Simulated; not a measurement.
InN:
```xyz
4
Lattice="3.5809 0.0000 0.0000 -1.7904 3.1011 0.0000 0.0000 0.0000 5.7882" Properties=species:S:1:pos:R:3 pbc="T T T"
In     1.7904     1.0337     2.8976
In     0.0000     2.0674     0.0036
N      1.7904     1.0337     5.0900
N      0.0000     2.0674     2.1959
```

Relaxed with PBE. Special points in fractions of this cell's reciprocal vectors: Γ (0.000, 0.000, 0.000); M (0.500, 0.000, 0.000); K (0.333, 0.333, 0.000); A (0.000, 0.000, 0.500); L (0.500, 0.000, 0.500); H (0.333, 0.333, 0.500).

Problem. List the band energies nearest the Fermi level at these points for PBE in a plane-wave PAW code.

Solution. In eV from the Fermi level; about four levels below and three above (degenerate sets whole), none deeper than 8.9 eV; points with the same levels are listed once.

| k | below | above |
|---|---|---|
| Γ | -0.38 -0.04 -0.02 -0.02 | 2.63 6.73 8.91 8.91 |
| M | -3.26 -2.22 -1.63 -0.85 | 3.66 4.38 5.19 |
| K | -4.06 -2.26 -2.26 -2.04 | 4.90 5.51 5.51 |
| A | -0.44 -0.44 -0.44 -0.44 | 2.22 2.22 6.90 6.90 |
| L | -1.57 -1.57 -1.50 -1.50 | 3.32 3.32 6.31 6.31 |
| H | -3.17 -3.17 -1.20 -1.20 | 5.01 5.01 6.03 6.03 |

Space group P6_3mc (wurtzite). Symmetry was held in the PBE relaxation. The measured gap is 0.77 eV (E0, Γ; static lattice; as given in arXiv:2302.06325), which this level misses. The Fermi level of a semimetal is unsure by some 0.05 eV on such meshes. Scalar-relativistic: spin–orbit coupling is off unless named, which matters more the heavier the elements.

Potentials: the earlier of the program's two PAW sets.
